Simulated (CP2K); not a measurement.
# C2H5N (N-methylmethanimine): PBE/TZV2P-MOLOPT-PBE-GTH (core potential)

Aim: the energy change on altering one bond length of C2H5N (N-methylmethanimine) at PBE/TZV2P-MOLOPT-PBE-GTH (core potential), from 2 runs. 

The results are computed with CP2K 2026.2.

**The experiment to reproduce.**

From NIST CCCBDB, for the gas: dipole moment 1.53 D.

How close the calculation comes is told below.

### Step 1. The molecule

The species is C2H5N (8 atoms), meant as a singlet with charge 0. As SMILES, `C=NC`. The coordinates come from a PBE0-D4/def2-TZVP relaxation.

Bond lengths: C1–N2 1.257 Å, N2–C3 1.439 Å, C1–H4 1.100 Å, C1–H5 1.090 Å, C3–H6 1.100 Å, C3–H7 1.093 Å, C3–H8 1.093 Å. Angles: C1–N2–C3 117.9°, N2–C1–H4 123.2°, N2–C1–H5 119.4°, N2–C3–H6 113.7°, N2–C3–H7 109.0°, N2–C3–H8 109.1°, H4–C1–H5 117.3°, H6–C3–H7 109.1°, H6–C3–H8 109.1°, H7–C3–H8 106.7°.

### Step 2. The energy at PBE/TZV2P-MOLOPT-PBE-GTH (core potential)

gas.inp reads:

```
&GLOBAL
 PROJECT gas
 RUN_TYPE ENERGY
 PRINT_LEVEL MEDIUM
&END GLOBAL
&FORCE_EVAL
 METHOD QUICKSTEP
 &DFT
  BASIS_SET_FILE_NAME BASIS_MOLOPT_UZH
  POTENTIAL_FILE_NAME POTENTIAL_UZH
  CHARGE 0
  MULTIPLICITY 1
  &QS
   METHOD GPW
   EPS_DEFAULT 1.0E-10
  &END QS
  &MGRID
   CUTOFF 400
   REL_CUTOFF 50
   NGRIDS 4
  &END MGRID
  &POISSON
   PERIODIC NONE
   POISSON_SOLVER WAVELET
  &END POISSON
  &SCF
   SCF_GUESS ATOMIC
   EPS_SCF 1.0E-06
   MAX_SCF 150
   ADDED_MOS 10
   &DIAGONALIZATION
    ALGORITHM STANDARD
   &END DIAGONALIZATION
   &MIXING
    METHOD BROYDEN_MIXING
    ALPHA 0.4
    NBUFFER 8
   &END MIXING
  &END SCF
  &XC
   &XC_FUNCTIONAL PBE
   &END XC_FUNCTIONAL
  &END XC
  &PRINT
   &MOMENTS
    PERIODIC F
    REFERENCE COM
    MAX_MOMENT 1
   &END MOMENTS
   &MO ON
    ENERGIES T
    OCCUPATION_NUMBERS T
    NDIGITS 6
    &EACH
     QS_SCF 0
    &END EACH
    ADD_LAST NUMERIC
   &END MO
   &HIRSHFELD OFF
   &END HIRSHFELD
  &END PRINT
 &END DFT
 &SUBSYS
  &CELL
   ABC [angstrom] 13 13 13
   PERIODIC NONE
  &END CELL
  &COORD
   UNIT bohr
   C     -1.3422725     1.4146490    -1.4915608
   N      0.8428179     0.5922402    -1.0552231
   C      1.1786222    -1.0658055     1.0735534
   H     -2.9955939     0.9301232    -0.3286234
   H     -1.6489750     2.6716948    -3.0932927
   H     -0.5723980    -1.4346801     2.1310442
   H      1.9581342    -2.8612343     0.4119603
   H      2.5796651    -0.2467982     2.3521421
  &END COORD
  &TOPOLOGY
   &CENTER_COORDINATES
   &END CENTER_COORDINATES
  &END TOPOLOGY
  &KIND C
   BASIS_SET TZV2P-MOLOPT-PBE-GTH-q4
   POTENTIAL GTH-PBE-q4
  &END KIND
  &KIND N
   BASIS_SET TZV2P-MOLOPT-PBE-GTH-q5
   POTENTIAL GTH-PBE-q5
  &END KIND
  &KIND H
   BASIS_SET TZV2P-MOLOPT-PBE-GTH-q1
   POTENTIAL GTH-PBE-q1
  &END KIND
 &END SUBSYS
&END FORCE_EVAL
```

On the command line:

```console
$ OMP_NUM_THREADS=1 cp2k.psmp gas.inp > gas.out
```

Log:

```text
CP2K| version string:                                       CP2K version 2026.2
 CP2K| Input file name                                                   gas.inp

 GLOBAL| Basis set file name                                    BASIS_MOLOPT_UZH
 GLOBAL| Potential file name                                       POTENTIAL_UZH
 GLOBAL| Coordinate file name                                      __STD_INPUT__
 GLOBAL| Method name                                                        CP2K
 GLOBAL| Project name                                                        gas
 GLOBAL| Run type                                                         ENERGY
 GLOBAL| FFT library                                                       FFTW3
 GLOBAL| Diagonalization library                                       ScaLAPACK
 GLOBAL| Global print level                                               MEDIUM
 GLOBAL| Total number of message passing processes                             1
 GLOBAL| Number of threads for this process                                    1
 GLOBAL| CPU model name                                                  UNKNOWN

 CELL| Volume [angstrom^3]:                                          2197.000000
 CELL| Vector a [angstrom]:      13.000     0.000     0.000   |a| =    13.000000
 CELL| Vector b [angstrom]:       0.000    13.000     0.000   |b| =    13.000000
 CELL| Vector c [angstrom]:       0.000     0.000    13.000   |c| =    13.000000
 CELL| Angle (b,c), alpha [degree]:                                    90.000000
 CELL| Angle (a,c), beta  [degree]:                                    90.000000
 CELL| Angle (a,b), gamma [degree]:                                    90.000000
 CELL| Numerically orthorhombic:                                             YES
 CELL| Periodicity                                                          NONE

 GENERATE|  Preliminary Number of Bonds generated:                             0
 GENERATE|  Achieved consistency in connectivity generation.

 DFT| Spin restricted Kohn-Sham (RKS) calculation                            RKS
 DFT| Multiplicity                                                             1
 DFT| Number of spin states                                                    1
 DFT| Charge                                                                   0
 DFT| Self-interaction correction (SIC)                                       NO
 DFT| Cutoffs: density                                              1.000000E-10
 DFT|          gradient                                             1.000000E-10
 DFT|          tau                                                  1.000000E-10
 DFT|          cutoff_smoothing_range                               0.000000E+00
 DFT| XC density smoothing                                                  NONE
 DFT| XC derivatives                                                          PW

 FUNCTIONAL| PBE:

 QS| Method:                                                                 GPW
 QS| Density plane wave grid type                        NON-SPHERICAL FULLSPACE
 QS| Number of grid levels:                                                    4
 QS| Density cutoff [a.u.]:                                                200.0
 QS| Multi grid cutoff [a.u.]: 1) grid level                               200.0
 QS|                           2) grid level                                66.7
 QS|                           3) grid level                                22.2
 QS|                           4) grid level                                 7.4
 QS| Grid level progression factor:                                          3.0
 QS| Relative density cutoff [a.u.]:                                        25.0
 QS| Interaction thresholds: eps_pgf_orb:                                1.0E-05
 QS|                         eps_filter_matrix:                          0.0E+00
 QS|                         eps_core_charge:                            1.0E-12
 QS|                         eps_rho_gspace:                             1.0E-10
 QS|                         eps_rho_rspace:                             1.0E-10
 QS|                         eps_gvg_rspace:                             1.0E-05
 QS|                         eps_ppl:                                    1.0E-02
 QS|                         eps_ppnl:                                   1.0E-07

 ATOMIC KIND INFORMATION

  1. Atomic kind: C                                     Number of atoms:       2

     Orbital Basis Set                                   TZV2P-MOLOPT-PBE-GTH-q4

       Number of orbital shell sets:                                           1
       Number of orbital shells:                                               9
       Number of primitive Cartesian functions:                                5
       Number of Cartesian basis functions:                                   34
       Number of spherical basis functions:                                   29
       Norm type:                                                              2

       Atomic covalent radius [Angstrom]:                                  0.770

       Atomic van der Waals radius [Angstrom]:                             1.700

     GTH Potential information for                                    GTH-PBE-q4
       Gaussian exponent of the core charge distribution:               4.362265
       Electronic configuration (s p d ...):                       2   2   0   0

  2. Atomic kind: N                                     Number of atoms:       1

     Orbital Basis Set                                   TZV2P-MOLOPT-PBE-GTH-q5

[... 109 lines left out ...]
 Number of orbital functions:                                                157
 Number of independent orbital functions:                                    157

 SCF WAVEFUNCTION OPTIMIZATION

  Step     Update method      Time    Convergence         Total energy    Change
  ------------------------------------------------------------------------------
     1 NoMix/Diag. 0.40E+00    4.0     0.73289790       -23.8365699918 -2.38E+01
     2 Broy./Diag. 0.40E+00    4.3     0.22068567       -21.6340803444  2.20E+00
     3 Broy./Diag. 0.40E+00    4.3     0.07858956       -23.5348137673 -1.90E+00
     4 Broy./Diag. 0.40E+00    4.4     0.03298349       -24.1269379865 -5.92E-01
     5 Broy./Diag. 0.40E+00    4.5     0.01665196       -24.2705296428 -1.44E-01
     6 Broy./Diag. 0.40E+00    4.5     0.00537129       -24.2418718791  2.87E-02
     7 Broy./Diag. 0.40E+00    4.4     0.00706538       -24.2457755971 -3.90E-03
     8 Broy./Diag. 0.40E+00    4.4     0.00371360       -24.2575313515 -1.18E-02
     9 Broy./Diag. 0.40E+00    4.3     0.00421215       -24.2651899228 -7.66E-03
    10 Broy./Diag. 0.40E+00    4.2     0.00355885       -24.2630712501  2.12E-03
    11 Broy./Diag. 0.40E+00    4.2     0.00141557       -24.2632077198 -1.36E-04
    12 Broy./Diag. 0.40E+00    4.2     0.00057799       -24.2622868265  9.21E-04
    13 Broy./Diag. 0.40E+00    4.1     0.00031615       -24.2627923449 -5.06E-04
    14 Broy./Diag. 0.40E+00    4.2     0.00016287       -24.2632005709 -4.08E-04
    15 Broy./Diag. 0.40E+00    4.3     0.00007244       -24.2630764954  1.24E-04
    16 Broy./Diag. 0.40E+00    4.4     0.00002045       -24.2630317610  4.47E-05
    17 Broy./Diag. 0.40E+00    4.3     0.00001388       -24.2630391310 -7.37E-06
    18 Broy./Diag. 0.40E+00    4.2     0.00001306       -24.2630466385 -7.51E-06
    19 Broy./Diag. 0.40E+00    4.1     0.00001190       -24.2630519028 -5.26E-06
    20 Broy./Diag. 0.40E+00    4.2     0.00000277       -24.2630507280  1.17E-06
    21 Broy./Diag. 0.40E+00    4.2     0.00000117       -24.2630481138  2.61E-06
    22 Broy./Diag. 0.40E+00    4.4     0.00000096       -24.2630460634  2.05E-06

  *** SCF run converged in    22 steps ***

  Electronic density on regular grids:        -18.0000000000        0.0000000000
  Core density on regular grids:               17.9999999988       -0.0000000012
  Total charge density on r-space grids:       -0.0000000012
  Total charge density g-space grids:          -0.0000000012

  Overlap energy of the core charge distribution:               0.00000205059517
  Self energy of the core charge distribution:                -58.54246032186245
  Core Hamiltonian energy:                                     18.16643828559128
  Hartree energy:                                              23.89718236979725
  Exchange-correlation energy:                                 -7.78420844747359

  Total energy:                                               -24.26304606335234

 MO| EIGENVALUES AND OCCUPATION NUMBERS
 MO|
 MO|  Index      Eigenvalue [a.u.]        Eigenvalue [eV]             Occupation
 MO|      1              -0.848119             -23.078479               2.000000
 MO|      2              -0.647217             -17.611668               2.000000
 MO|      3              -0.523942             -14.257190               2.000000
[... 15 lines of this table left out ...]
 MO|     19               0.168670               4.589741               0.000000
 MO| Sum:                                                              18.000000
 MO| E(Fermi):           -0.213810 a.u.         -5.818075 eV
 MO| Band gap:            0.163117 a.u.          4.438646 eV

 !-----------------------------------------------------------------------------!
                     Mulliken Population Analysis

 #  Atom  Element  Kind  Atomic population                           Net charge
       1     C        1          3.694641                              0.305359
       2     N        2          5.486877                             -0.486877
       3     C        1          3.696111                              0.303889
[... 4 lines of this table left out ...]
       8     H        3          0.998505                              0.001495
 # Total charge                             18.000000                  0.000000

 !-----------------------------------------------------------------------------!

 ELECTRIC/MAGNETIC MOMENTS
  Reference Point [Bohr]             12.70375567     12.64586538     12.22851626
  Charges
    Electronic=    -18.00000000    Core=    18.00000000    Total=     0.00000000
  Dipoles are based on the traditional operator.
  Dipole moment [Debye]
    X= -0.1112604E+01 Y= -0.3624701E+00 Z=  0.8265517E+00  Total=      1.4326407

 ENERGY| Total FORCE_EVAL ( QS ) energy [hartree]            -24.263046063352338

 MEMORY| Estimated peak process memory [MiB]                                2632

 -------------------------------------------------------------------------------
 ----                             MULTIGRID INFO                            ----
 -------------------------------------------------------------------------------
 count for grid        1:          31163          cutoff [a.u.]          200.00
 count for grid        2:          15955          cutoff [a.u.]           66.67
 count for grid        3:           7929          cutoff [a.u.]           22.22
 count for grid        4:           3852          cutoff [a.u.]            7.41
 total gridlevel count  :          58899

 -------------------------------------------------------------------------------
 -                                                                             -
 -                                T I M I N G                                  -
 -                                                                             -
 -------------------------------------------------------------------------------
 SUBROUTINE                       CALLS  ASD         SELF TIME        TOTAL TIME
                                MAXIMUM       AVERAGE  MAXIMUM  AVERAGE  MAXIMUM
 CP2K                                 1  1.0    0.157    0.157   97.243   97.243
 qs_energies                          1  2.0    0.000    0.000   95.836   95.836
 scf_env_do_scf                       1  3.0    0.000    0.000   94.512   94.512
 scf_env_do_scf_inner_loop           22  4.0    0.002    0.002   94.512   94.512
 qs_ks_update_qs_env                 22  5.0    0.000    0.000   74.883   74.883
 rebuild_ks_matrix                   22  6.0    0.000    0.000   74.881   74.881
 qs_ks_build_kohn_sham_matrix        22  7.0    0.003    0.003   74.881   74.881
 fft_wrap_pw1pw2                    445  9.9    0.009    0.009   51.167   51.167
 fft_wrap_pw1pw2_200                310 11.1    5.711    5.711   49.819   49.819
 qs_vxc_create                       22  8.0    0.000    0.000   43.238   43.238
 xc_vxc_pw_create                    22  9.0    0.457    0.457   43.238   43.238
 xc_rho_set_and_dset_create          22 10.0    0.325    0.325   25.446   25.446
 fft3d_s                            446 11.9   24.630   24.630   24.637   24.637
 xc_pw_derive                       132 11.0    0.001    0.001   23.281   23.281
 pw_poisson_solve                    22  8.0    1.881    1.881   21.833   21.833
 -------------------------------------------------------------------------------

 -------------------------------------------------------------------------------
```

Wall time 98 s (1 thread of Arm Neoverse V1, shared host); peak memory 2.7 GiB.

[end of part 1 of 2]
